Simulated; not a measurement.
# CHPSi (singlet): B2PLYP, RKS PBE0, RPA-PBE over vertical spin and charge gaps and displaced geometries, cc-pVDZ

How well do these functionals follow the top wave-function level for CHPSi (singlet) over vertical spin and charge gaps and displaced geometries?

Program: an electronic-structure code, Gaussian basis. Level of theory: cc-pVDZ, all electrons in the functionals, frozen cores in the correlation of double hybrids and RPA. These are calculated values, not measurements.

The runs, in order: B2PLYP, RKS PBE0, RPA-PBE, at charge 0, singlet; charge 0, triplet; charge 1, doublet; displaced geometry v1; displaced geometry v2 (not every functional at every point).

19 further runs of the same task are left out: 10 that didn't finish, 9 set aside as unsound or not needed. Runs told in other sessions of the task aren't counted.

## (1) What is computed

The geometry is a PBE0/def2-TZVP stationary point (not a proven minimum).

4 atoms, charge 0, spin multiplicity 1.

Atoms are counted from 1 here; the program's logs count them from 0.

Bond lengths: C1–Si2 1.772 Å, Si2–P3 2.085 Å, P3–H4 1.428 Å. Angles: C1–Si2–P3 167.5°, Si2–P3–H4 89.6°.

No dispersion term is added.

The geometry shown and the zero of energy belong to the point charge 0, singlet. The yardstick, UCCSD(T), and other wave-function levels (R restricted, U unrestricted, valence and pair active spaces) come from earlier runs.

## (2) B2PLYP, charge 0, singlet

Contents of in.yaml:

```yaml
crystal:
  periodic: [false, false, false]
  atoms:
    - {symbol: C, position_ang: [0.000000, -0.088217, 2.389201]}
    - {symbol: Si, position_ang: [0.000000, 0.111019, 0.628617]}
    - {symbol: P, position_ang: [0.000000, -0.109138, -1.444848]}
    - {symbol: H, position_ang: [0.000000, 1.311548, -1.586020]}
basis:
  gaussian: {orbitals: cc-pVDZ}
magnetization: {spin_polarized: true, initial_magnetization: 0}
hamiltonian: {xc: {name: B2PLYP}}
correlation: {electrons: outside_noble_gas}
```

On the command line:

```bash
$ dft run in.yaml --threads 1 --pin off --events-out ev --progress --plain --max-ram 2393MiB
```

The program printed:

```text
Functional definition: B2PLYP
  name "B2PLYP"
  cite "Grimme, J. Chem. Phys. 124, 034108 (2006) doi:10.1063/1.2148954"
  cite "Becke, Phys. Rev. A 38, 3098 (1988) doi:10.1103/PhysRevA.38.3098"
  cite "Lee, Yang & Parr, Phys. Rev. B 37, 785 (1988) doi:10.1103/PhysRevB.37.785"
  parameter a = 0.53
  parameter c = 0.27
  exchange = (1 - a)*b88_x + a*exact_x
  correlation = (1 - c)*lyp_c + c*(mp2_os + mp2_ss)
555 factors; integrals over basis functions are off by at most 1.3e-3 eV
mean field evaluation 1: about -18197.5156 eV, gradient 2.4e1 eV
mean field evaluation 2: about -18197.5556 eV, gradient 2.3e1 eV
mean field evaluation 4: about -18201.4174 eV, gradient 2.7e0 eV
mean field evaluation 8: about -18201.5944 eV, gradient 4.6e-1 eV
mean field evaluation 16: about -18201.5985 eV, gradient 4.5e-4 eV
mean field evaluation 32: about -18201.6157 eV, gradient 5.1e-1 eV
mean field evaluation 64: about -18202.0392 eV, gradient 2.5e-8 eV
mean field evaluation 96: about -18202.0298 eV, gradient 4.7e-1 eV
mean field evaluation 128: about -18201.6190 eV, gradient 8.2e-2 eV
mean field evaluation 160: about -18201.9681 eV, gradient 2.3e0 eV
mean field evaluation 192: about -18201.0706 eV, gradient 4.2e0 eV
mean field -18202.03920099 eV, -668.9126028510 hartree, gradient 1.8e-8 eV, S^2 1.111095; 12 other end points of the search recorded, 0 dependent functions left out
11 core orbitals not correlated: weight in the atoms' cores, before any rotation towards them, 1.000 or more for the frozen orbitals, at most 0.000 for the correlated occupied ones
reference -18202.03932775 eV, -668.9126075094 hartree; 7, 7 occupied and 37, 37 virtual orbitals, 555 factors
second order -10.19134017 eV of doubles, -0.00000000 eV of singles
Total energy: -18204.79098959 eV, -669.0137292170 hartree
```

It took 28 s on 1 thread of Arm Neoverse V1, shared host.

From the report: ⟨S²⟩ of the determinant 1.111 (pure singlet: 0.00). The determinant of B2PLYP (⟨S²⟩ 1.11) is far from a pure spin state, so its energy mixes those of several spin states; that is harmless only where they are near-degenerate.

## (3) B2PLYP, charge 0, triplet

Edit in.yaml of step 2 so:

```diff
@@ -9,3 +9,3 @@
   gaussian: {orbitals: cc-pVDZ}
-magnetization: {spin_polarized: true, initial_magnetization: 0}
+magnetization: {spin_polarized: true, initial_magnetization: 2}
 hamiltonian: {xc: {name: B2PLYP}}
```

The command is unchanged.

The program printed (excerpt; [...] marks lines left out):

```text
Functional definition: B2PLYP
  name "B2PLYP"
  cite "Grimme, J. Chem. Phys. 124, 034108 (2006) doi:10.1063/1.2148954"
  cite "Becke, Phys. Rev. A 38, 3098 (1988) doi:10.1103/PhysRevA.38.3098"
  cite "Lee, Yang & Parr, Phys. Rev. B 37, 785 (1988) doi:10.1103/PhysRevB.37.785"
[...]
555 factors; integrals over basis functions are off by at most 1.3e-3 eV
[...]
mean field -18202.27083038 eV, -668.9211150741 hartree, gradient 6.9e-6 eV, S^2 2.066964; 6 other end points of the search recorded, 0 dependent functions left out
11 core orbitals not correlated: weight in the atoms' cores, before any rotation towards them, 1.000 or more for the frozen orbitals, at most 0.000 for the correlated occupied ones
reference -18202.27095669 eV, -668.9211197159 hartree; 8, 6 occupied and 36, 38 virtual orbitals, 555 factors
second order -10.23310378 eV of doubles, -0.00000000 eV of singles
Total energy: -18205.03389471 eV, -669.0226558153 hartree
```

It took 6 s on 1 thread of Arm Neoverse V1, shared host.

From the report: ⟨S²⟩ of the determinant 2.067 (pure triplet: 2.00).

From charge 0, singlet: -5.6 kcal/mol.

## (4) B2PLYP, charge 1, doublet

Edit in.yaml of step 3 so:

```diff
@@ -9,3 +9,4 @@
   gaussian: {orbitals: cc-pVDZ}
-magnetization: {spin_polarized: true, initial_magnetization: 2}
+total_charge: 1
+magnetization: {spin_polarized: true, initial_magnetization: 1}
 hamiltonian: {xc: {name: B2PLYP}}
```

The command is unchanged.

The program printed (excerpt; [...] marks lines left out):

```text
Functional definition: B2PLYP
  name "B2PLYP"
  cite "Grimme, J. Chem. Phys. 124, 034108 (2006) doi:10.1063/1.2148954"
  cite "Becke, Phys. Rev. A 38, 3098 (1988) doi:10.1103/PhysRevA.38.3098"
  cite "Lee, Yang & Parr, Phys. Rev. B 37, 785 (1988) doi:10.1103/PhysRevB.37.785"
[...]
555 factors; integrals over basis functions are off by at most 1.3e-3 eV
[...]
mean field -18193.69880899 eV, -668.6060990984 hartree, gradient 3.0e-6 eV, S^2 1.478900; 14 other end points of the search recorded, 0 dependent functions left out
11 core orbitals not correlated: weight in the atoms' cores, before any rotation towards them, 1.000 or more for the frozen orbitals, at most 0.000 for the correlated occupied ones
reference -18193.69893567 eV, -668.6061037538 hartree; 7, 6 occupied and 37, 38 virtual orbitals, 555 factors
second order -9.37937362 eV of doubles, -0.00000000 eV of singles
Total energy: -18196.23136655 eV, -668.6991688720 hartree
```

Wall time 23 s (1 thread of Arm Neoverse V1, shared host).

From the report: ⟨S²⟩ of the determinant 1.479 (pure doublet: 0.75). The determinant of B2PLYP (⟨S²⟩ 1.48) is far from a pure spin state, so its energy mixes those of several spin states; that is harmless only where they are near-degenerate.

From charge 0, singlet: +197.4 kcal/mol.

## (5) B2PLYP, displaced geometry v1

Contents of in.yaml:

```yaml
crystal:
  periodic: [false, false, false]
  atoms:
    - {symbol: C, position_ang: [-0.019151, -0.100203, 2.416987]}
    - {symbol: Si, position_ang: [-0.019984, 0.082891, 0.645250]}
    - {symbol: P, position_ang: [0.027980, -0.077956, -1.470829]}
    - {symbol: H, position_ang: [-0.074797, 1.279915, -1.582198]}
basis:
  gaussian: {orbitals: cc-pVDZ}
magnetization: {spin_polarized: true, initial_magnetization: 0}
hamiltonian: {xc: {name: B2PLYP}}
correlation: {electrons: outside_noble_gas}
```

Same command.

The program printed (excerpt; [...] marks lines left out):

```text
Functional definition: B2PLYP
  name "B2PLYP"
  cite "Grimme, J. Chem. Phys. 124, 034108 (2006) doi:10.1063/1.2148954"
  cite "Becke, Phys. Rev. A 38, 3098 (1988) doi:10.1103/PhysRevA.38.3098"
  cite "Lee, Yang & Parr, Phys. Rev. B 37, 785 (1988) doi:10.1103/PhysRevB.37.785"
[...]
555 factors; integrals over basis functions are off by at most 1.1e-3 eV
[...]
mean field -18201.98933835 eV, -668.9107704329 hartree, gradient 1.6e-6 eV, S^2 1.119809; 12 other end points of the search recorded, 0 dependent functions left out
11 core orbitals not correlated: weight in the atoms' cores, before any rotation towards them, 1.000 or more for the frozen orbitals, at most 0.000 for the correlated occupied ones
reference -18201.98946493 eV, -668.9107750846 hartree; 7, 7 occupied and 37, 37 virtual orbitals, 555 factors
second order -10.22618725 eV of doubles, -0.00000000 eV of singles
Total energy: -18204.75053549 eV, -669.0122425561 hartree
```

Run time: 21 s. Hardware: 1 thread of Arm Neoverse V1, shared host.

From the report: ⟨S²⟩ of the determinant 1.120 (pure singlet: 0.00). The determinant of B2PLYP (⟨S²⟩ 1.12) is far from a pure spin state, so its energy mixes those of several spin states; that is harmless only where they are near-degenerate.

From charge 0, singlet: +0.9 kcal/mol.

## (6) B2PLYP, displaced geometry v2

Contents of in.yaml:

```yaml
crystal:
  periodic: [false, false, false]
  atoms:
    - {symbol: C, position_ang: [0.102241, -0.080036, 2.382914]}
    - {symbol: Si, position_ang: [-0.062633, 0.127574, 0.633924]}
    - {symbol: P, position_ang: [0.013987, -0.125007, -1.447721]}
    - {symbol: H, position_ang: [0.097096, 1.240409, -1.570679]}
basis:
  gaussian: {orbitals: cc-pVDZ}
magnetization: {spin_polarized: true, initial_magnetization: 0}
hamiltonian: {xc: {name: B2PLYP}}
correlation: {electrons: outside_noble_gas}
```

The command is unchanged.

The program printed (excerpt; [...] marks lines left out):

```text
Functional definition: B2PLYP
  name "B2PLYP"
  cite "Grimme, J. Chem. Phys. 124, 034108 (2006) doi:10.1063/1.2148954"
  cite "Becke, Phys. Rev. A 38, 3098 (1988) doi:10.1103/PhysRevA.38.3098"
  cite "Lee, Yang & Parr, Phys. Rev. B 37, 785 (1988) doi:10.1103/PhysRevB.37.785"
[...]
555 factors; integrals over basis functions are off by at most 1.1e-3 eV
[...]
mean field -18201.99807957 eV, -668.9110916667 hartree, gradient 6.7e-8 eV, S^2 1.120252; 12 other end points of the search recorded, 0 dependent functions left out
11 core orbitals not correlated: weight in the atoms' cores, before any rotation towards them, 1.000 or more for the frozen orbitals, at most 0.000 for the correlated occupied ones
reference -18201.99820714 eV, -668.9110963550 hartree; 7, 7 occupied and 37, 37 virtual orbitals, 555 factors
second order -10.18580354 eV of doubles, -0.00000000 eV of singles
Total energy: -18204.74837410 eV, -669.0121631265 hartree
```

Wall time 24 s (1 thread of Arm Neoverse V1, shared host).

From the report: ⟨S²⟩ of the determinant 1.120 (pure singlet: 0.00). The determinant of B2PLYP (⟨S²⟩ 1.12) is far from a pure spin state, so its energy mixes those of several spin states; that is harmless only where they are near-degenerate.

From charge 0, singlet: +1.0 kcal/mol.

## (7) RKS PBE0, charge 0, singlet

Contents of in.yaml:

```yaml
crystal:
  periodic: [false, false, false]
  atoms:
    - {symbol: C, position_ang: [0.000000, -0.088217, 2.389201]}
    - {symbol: Si, position_ang: [0.000000, 0.111019, 0.628617]}
    - {symbol: P, position_ang: [0.000000, -0.109138, -1.444848]}
    - {symbol: H, position_ang: [0.000000, 1.311548, -1.586020]}
basis:
  gaussian: {orbitals: cc-pVDZ}
hamiltonian: {xc: {name: PBE0}}
```

Same command.

The program printed:

```text
Functional definition: PBE0
  name "PBE0"
  cite "Adamo & Barone, J. Chem. Phys. 110, 6158 (1999) doi:10.1063/1.478522"
  cite "Perdew, Burke & Ernzerhof, Phys. Rev. Lett. 77, 3865 (1996) doi:10.1103/PhysRevLett.77.3865"
  parent pbe
  parameter a = 0.25
  parameter kappa = 0.804
  parameter beta = 0.06672455060314922
  exchange = (1 - a)*pbe_x(kappa = kappa, mu = beta*pi^2/3) + a*exact_x
  correlation = pbe_c(beta = beta)
555 factors; integrals over basis functions are off by at most 1.3e-3 eV
mean field evaluation 1: about -18196.0394 eV, gradient 5.1e1 eV
mean field evaluation 2: about -18115.7048 eV, gradient 1.2e2 eV
mean field evaluation 4: about -18203.9549 eV, gradient 1.1e1 eV
mean field evaluation 8: about -18204.4795 eV, gradient 4.5e-1 eV
mean field evaluation 16: about -18204.5705 eV, gradient 1.6e-4 eV
mean field -18204.57050973 eV, -669.0056267316 hartree, gradient 3.2e-5 eV, S^2 0.000000; 1 other end points of the search recorded, 0 dependent functions left out
reference -18204.57052987 eV, -669.0056274717 hartree; 18, 18 occupied and 37, 37 virtual orbitals, 555 factors
Total energy: -18204.57052987 eV, -669.0056274717 hartree
```

Wall time 1.5 s (1 thread of Arm Neoverse V1, shared host).

(Continued in part 2 of 2.)
